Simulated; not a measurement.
# The lithium atom (doublet): density functionals in def2-QZVPP, part 2 of 2

Gaussian basis; def2-QZVPP, all electrons in the functionals, frozen cores in the correlation of double hybrids and RPA. Earlier steps stand in the parts before.

## Step 11: r2SCAN0 (unrestricted)

Input file in.yaml:

```yaml
crystal:
  periodic: [false, false, false]
  atoms:
    - {symbol: Li, position_ang: [0.000000, 0.000000, 0.000000]}
basis:
  gaussian: {orbitals: "def2-QZVPP.json"}
magnetization: {spin_polarized: true, initial_magnetization: 1}
hamiltonian: {xc: {name: r2SCAN0}}
```

Command:

```console
dft run in.yaml --threads 1 --pin off --events-out ev --progress --plain --max-ram 2611MiB
```

What it wrote:

```text
Functional definition: r2SCAN0
  name "r2SCAN0"
  cite "Bursch, Neugebauer, Ehlert & Grimme, J. Chem. Phys. 156, 134105 (2022) doi:10.1063/5.0086040"
  cite "Furness, Kaplan, Ning, Perdew & Sun, J. Phys. Chem. Lett. 11, 8208 (2020) doi:10.1021/acs.jpclett.0c02405"
  cite "Furness, Kaplan, Ning, Perdew & Sun, J. Phys. Chem. Lett. 11, 9248 (2020) doi:10.1021/acs.jpclett.0c03077"
  parent r2scan
  parameter a = 0.25
  parameter k0 = 0.174
  parameter k1 = 0.065
  parameter a1 = 4.9479
  exchange = (1 - a)*r2scan_x(k0 = k0, k1 = k1, a1 = a1) + a*exact_x
  correlation = r2scan_c
167 factors; their error is unknown
mean field evaluation 1: about -203.5254 eV, gradient 4.6e-1 eV
mean field evaluation 2: about -203.5329 eV, gradient 1.2e-1 eV
mean field evaluation 4: about -203.5194 eV, gradient 1.1e-1 eV
mean field evaluation 8: about -203.5194 eV, gradient 1.1e-4 eV
mean field -203.51939374 eV, -7.4791997694 hartree, gradient 3.9e-5 eV, S^2 0.750028; 0 other end points of the search recorded, 0 dependent functions left out
reference -203.51941686 eV, -7.4792006190 hartree; 2, 1 occupied and 33, 34 virtual orbitals, 167 factors
Total energy: -203.51941686 eV, -7.4792006190 hartree
```

It took 0.8 s on 1 thread of Intel Xeon, shared host.

From the report: ⟨S²⟩ of the determinant 0.750 (pure doublet: 0.75).

## Step 12: BHLYP (unrestricted)

Changes to in.yaml since step 11:

```diff
@@ -7,2 +7,2 @@
 magnetization: {spin_polarized: true, initial_magnetization: 1}
-hamiltonian: {xc: {name: r2SCAN0}}
+hamiltonian: {xc: {name: BHLYP}}
```

Same command.

What it wrote:

```text
Functional definition: BHLYP
  name "BHLYP"
  cite "Becke, J. Chem. Phys. 98, 1372 (1993) doi:10.1063/1.464304"
  cite "Becke, Phys. Rev. A 38, 3098 (1988) doi:10.1103/PhysRevA.38.3098"
  cite "Lee, Yang & Parr, Phys. Rev. B 37, 785 (1988) doi:10.1103/PhysRevB.37.785"
  parameter a = 0.5
  exchange = (1 - a)*b88_x + a*exact_x
  correlation = lyp_c
167 factors; their error is unknown
mean field evaluation 1: about -203.6452 eV, gradient 5.8e-1 eV
mean field evaluation 2: about -203.6581 eV, gradient 1.8e-1 eV
mean field evaluation 4: about -203.6484 eV, gradient 1.1e-1 eV
mean field evaluation 8: about -203.6484 eV, gradient 6.2e-5 eV
mean field -203.64837858 eV, -7.4839398749 hartree, gradient 3.2e-6 eV, S^2 0.750026; 0 other end points of the search recorded, 0 dependent functions left out
reference -203.64849607 eV, -7.4839441925 hartree; 2, 1 occupied and 33, 34 virtual orbitals, 167 factors
Total energy: -203.64849607 eV, -7.4839441925 hartree
```

Run time: 0.43 s. Hardware: 1 thread of Intel Xeon, shared host.

From the report: ⟨S²⟩ of the determinant 0.750 (pure doublet: 0.75).

## Step 13: CAM-B3LYP (unrestricted)

Changes to in.yaml since step 12:

```diff
@@ -7,2 +7,2 @@
 magnetization: {spin_polarized: true, initial_magnetization: 1}
-hamiltonian: {xc: {name: BHLYP}}
+hamiltonian: {xc: {name: CAM-B3LYP}}
```

Same command.

What it wrote, shortened:

```text
Functional definition: CAM-B3LYP
  name "CAM-B3LYP"
  cite "Yanai, Tew & Handy, Chem. Phys. Lett. 393, 51 (2004) doi:10.1016/j.cplett.2004.06.011"
  cite "Iikura, Tsuneda, Yanai & Hirao, J. Chem. Phys. 115, 3540 (2001) doi:10.1063/1.1383587"
  cite "Becke, Phys. Rev. A 38, 3098 (1988) doi:10.1103/PhysRevA.38.3098"
  cite "Lee, Yang & Parr, Phys. Rev. B 37, 785 (1988) doi:10.1103/PhysRevB.37.785"
  cite "Vosko, Wilk & Nusair, Can. J. Phys. 58, 1200 (1980) doi:10.1139/p80-159"
[...]
  # Exact exchange under (alpha + beta erf(omega r))/r, Becke's under what is left of 1/r.
[...]
167 factors; their error is unknown
104 factors; integrals over basis functions are off by at most 4.0e-5 eV
[...]
mean field -203.30791032 eV, -7.4714278972 hartree, gradient 5.0e-5 eV, S^2 0.750010; 0 other end points of the search recorded, 0 dependent functions left out
reference -203.30799400 eV, -7.4714309723 hartree; 2, 1 occupied and 33, 34 virtual orbitals, 167 factors
Total energy: -203.30799400 eV, -7.4714309723 hartree
```

Run time: 0.65 s. Hardware: 1 thread of Intel Xeon, shared host.

From the report: ⟨S²⟩ of the determinant 0.750 (pure doublet: 0.75).

## Step 14: wB97X-V (unrestricted)

Changes to in.yaml since step 13:

```diff
@@ -7,2 +7,2 @@
 magnetization: {spin_polarized: true, initial_magnetization: 1}
-hamiltonian: {xc: {name: CAM-B3LYP}}
+hamiltonian: {xc: {name: wB97X-V}}
```

Launched as before.

What it wrote, shortened:

```text
Functional definition: wB97X-V
  name "wB97X-V"
  cite "Mardirossian & Head-Gordon, Phys. Chem. Chem. Phys. 16, 9904 (2014) doi:10.1039/C3CP54374A"
  cite "Becke, J. Chem. Phys. 107, 8554 (1997) doi:10.1063/1.475007"
  cite "Vydrov & Van Voorhis, J. Chem. Phys. 133, 244103 (2010) doi:10.1063/1.3521275"
[...]
      + integral(e_c_pw_opposite_spin*poly(b97_u_opposite, cos0, cos1)) + vv10(b, c)
167 factors; their error is unknown
100 factors; integrals over basis functions are off by at most 1.7e-4 eV
[...]
mean field -203.51636295 eV, -7.4790883901 hartree, gradient 7.0e-5 eV, S^2 0.750005; 0 other end points of the search recorded, 0 dependent functions left out
reference -203.51636550 eV, -7.4790884838 hartree; 2, 1 occupied and 33, 34 virtual orbitals, 167 factors
Total energy: -203.51636550 eV, -7.4790884838 hartree
```

Wall time 1.2 s (1 thread of Intel Xeon, shared host).

From the report: ⟨S²⟩ of the determinant 0.750 (pure doublet: 0.75).

## Step 15: wB97M-V (unrestricted)

Changes to in.yaml since step 14:

```diff
@@ -7,2 +7,3 @@
 magnetization: {spin_polarized: true, initial_magnetization: 1}
-hamiltonian: {xc: {name: wB97X-V}}
+hamiltonian: {xc: {name: wB97M-V}}
+output: {orbitals: {seedname: orbitals}}
```

The command is unchanged.

What it wrote, shortened:

```text
Functional definition: wB97M-V
  name "wB97M-V"
  cite "Mardirossian & Head-Gordon, J. Chem. Phys. 144, 214110 (2016) doi:10.1063/1.4952647"
  cite "Becke, J. Chem. Phys. 107, 8554 (1997) doi:10.1063/1.475007"
  cite "Vydrov & Van Voorhis, J. Chem. Phys. 133, 244103 (2010) doi:10.1063/1.3521275"
  # Of w^i u^j: cxij and so on, Table III.
[...]
  gx(w, u) = 1 - cx + cx01*u + cx10*w
  gss(w, u) = css00 + css04*u^4 + css10*w + css20*w^2 + css43*w^4*u^3
  gos(w, u) = cos00 + cos10*w + (cos20 + cos21*u)*w^2 + (cos60 + cos61*u)*w^6
[...]
      + integral(e_c_pw_mod_opposite_spin*gos(b97_w_opposite, b97_u_opposite)) + vv10(b, c)
167 factors; their error is unknown
100 factors; integrals over basis functions are off by at most 1.7e-4 eV
[...]
mean field -203.36341460 eV, -7.4734676420 hartree, gradient 4.4e-5 eV, S^2 0.750041; 0 other end points of the search recorded, 0 dependent functions left out
reference -203.36344271 eV, -7.4734686751 hartree; 2, 1 occupied and 33, 34 virtual orbitals, 167 factors
Total energy: -203.36344271 eV, -7.4734686751 hartree
```

Wall time 1.3 s (1 thread of Intel Xeon, shared host).

From the report: ⟨S²⟩ of the determinant 0.750 (pure doublet: 0.75).

## Step 16: HSE06 (unrestricted)

Changes to in.yaml since step 15:

```diff
@@ -7,3 +7,2 @@
 magnetization: {spin_polarized: true, initial_magnetization: 1}
-hamiltonian: {xc: {name: wB97M-V}}
-output: {orbitals: {seedname: orbitals}}
+hamiltonian: {xc: {name: HSE06}}
```

Launched as before.

What it wrote, shortened:

```text
Functional definition: HSE06
  name "HSE06"
  cite "Heyd, Scuseria & Ernzerhof, J. Chem. Phys. 118, 8207 (2003) doi:10.1063/1.1564060"
  cite "Krukau, Vydrov, Izmaylov & Scuseria, J. Chem. Phys. 125, 224106 (2006) doi:10.1063/1.2404663"
  cite "Heyd & Scuseria, J. Chem. Phys. 120, 7274 (2004) doi:10.1063/1.1668634"
  cite "Ernzerhof & Perdew, J. Chem. Phys. 109, 3313 (1998) doi:10.1063/1.476928"
  cite "Perdew, Burke & Ernzerhof, Phys. Rev. Lett. 77, 3865 (1996) doi:10.1103/PhysRevLett.77.3865"
  parent pbe
[...]
  # The whole range is PBE's own exchange, as in plane waves. The composition of these papers is wPBEh.
[...]
167 factors; their error is unknown
26 factors; integrals over basis functions are off by at most 7.9e-5 eV
[...]
mean field -203.15741093 eV, -7.4658971467 hartree, gradient 3.1e-6 eV, S^2 0.750001; 0 other end points of the search recorded, 0 dependent functions left out
reference -203.15745031 eV, -7.4658985938 hartree; 2, 1 occupied and 33, 34 virtual orbitals, 167 factors
Total energy: -203.15745031 eV, -7.4658985938 hartree
```

It took 0.56 s on 1 thread of Intel Xeon, shared host.

From the report: ⟨S²⟩ of the determinant 0.750 (pure doublet: 0.75).

## Step 17: B2PLYP (unrestricted)

Changes to in.yaml since step 16:

```diff
@@ -7,2 +7,3 @@
 magnetization: {spin_polarized: true, initial_magnetization: 1}
-hamiltonian: {xc: {name: HSE06}}
+hamiltonian: {xc: {name: B2PLYP}}
+correlation: {electrons: outside_noble_gas}
```

Launched as before.

What it wrote, shortened:

```text
Functional definition: B2PLYP
  name "B2PLYP"
  cite "Grimme, J. Chem. Phys. 124, 034108 (2006) doi:10.1063/1.2148954"
  cite "Becke, Phys. Rev. A 38, 3098 (1988) doi:10.1103/PhysRevA.38.3098"
  cite "Lee, Yang & Parr, Phys. Rev. B 37, 785 (1988) doi:10.1103/PhysRevB.37.785"
[...]
193 factors; integrals over basis functions are off by at most 2.4e-4 eV
[...]
mean field -203.25586838 eV, -7.4695153910 hartree, gradient 9.3e-7 eV, S^2 0.750019; 0 other end points of the search recorded, 0 dependent functions left out
1 core orbitals not correlated: weight in the atoms' cores, before any rotation towards them, 1.000 or more for the frozen orbitals, at most 0.000 for the correlated occupied ones
reference -203.25597859 eV, -7.4695194413 hartree; 1, 0 occupied and 33, 34 virtual orbitals, 193 factors
second order 0.00000000 eV of doubles, -0.00000000 eV of singles
Total energy: -203.25597859 eV, -7.4695194413 hartree
```

It took 0.56 s on 1 thread of Intel Xeon, shared host.

From the report: ⟨S²⟩ of the determinant 0.750 (pure doublet: 0.75).

## Step 18: PBE-QIDH (unrestricted)

Changes to in.yaml since step 17:

```diff
@@ -7,3 +7,3 @@
 magnetization: {spin_polarized: true, initial_magnetization: 1}
-hamiltonian: {xc: {name: B2PLYP}}
+hamiltonian: {xc: {name: PBE-QIDH}}
 correlation: {electrons: outside_noble_gas}
```

Same command.

What it wrote, shortened:

```text
Functional definition: PBE-QIDH
  name "PBE-QIDH"
  cite "Brémond, Sancho-García, Pérez-Jiménez & Adamo, J. Chem. Phys. 141, 031101 (2014) doi:10.1063/1.4890314"
  cite "Perdew, Burke & Ernzerhof, Phys. Rev. Lett. 77, 3865 (1996) doi:10.1103/PhysRevLett.77.3865"
[...]
193 factors; integrals over basis functions are off by at most 2.4e-4 eV
[...]
mean field -202.99159898 eV, -7.4598036700 hartree, gradient 2.5e-6 eV, S^2 0.750009; 0 other end points of the search recorded, 0 dependent functions left out
1 core orbitals not correlated: weight in the atoms' cores, before any rotation towards them, 1.000 or more for the frozen orbitals, at most 0.000 for the correlated occupied ones
reference -202.99161105 eV, -7.4598041133 hartree; 1, 0 occupied and 33, 34 virtual orbitals, 193 factors
second order 0.00000000 eV of doubles, -0.00000000 eV of singles
Total energy: -202.99161105 eV, -7.4598041133 hartree
```

Wall time 0.59 s (1 thread of Intel Xeon, shared host).

From the report: ⟨S²⟩ of the determinant 0.750 (pure doublet: 0.75).

## Step 19: Side by side

```tsv
functional	energy (eV)	⟨S²⟩	time
SPW92	-199.8192	0.750	0.25 s
PBE	-203.0508	0.750	0.52 s
BLYP	-203.6112	0.750	0.58 s
revPBE	-203.7241	0.750	0.59 s
r2SCAN	-203.5309	0.750	0.85 s
B97M-V	-204.3321	0.750	1.1 s
PBE0	-203.1900	0.750	0.5 s
B3LYP	-203.8922	0.750	0.57 s
r2SCANh	-203.5260	0.750	0.84 s
r2SCAN0	-203.5194	0.750	0.8 s
BHLYP	-203.6485	0.750	0.43 s
CAM-B3LYP	-203.3080	0.750	0.65 s
wB97X-V	-203.5164	0.750	1.2 s
wB97M-V	-203.3634	0.750	1.3 s
HSE06	-203.1575	0.750	0.56 s
B2PLYP	-203.2560	0.750	0.56 s
PBE-QIDH	-202.9916	0.750	0.59 s
```

Orbital levels of the runs that wrote orbitals: PBE HOMO -3.22, LUMO -1.34 eV; PBE0 HOMO -3.83, LUMO -0.82 eV; wB97M-V HOMO -4.85, LUMO 0.29 eV.

## Step 20: Results

This closing draws on all 2 parts.

| quantity | value |
| --- | --- |
| spread of total energies | 4.5 eV |
| quickest, slowest | SPW92 0.25 s, wB97M-V 1.3 s |

In words: Total energies of different functionals can't be ranked; only differences within one functional count. These atomic energies are the zero for atomisation energies at the same level.
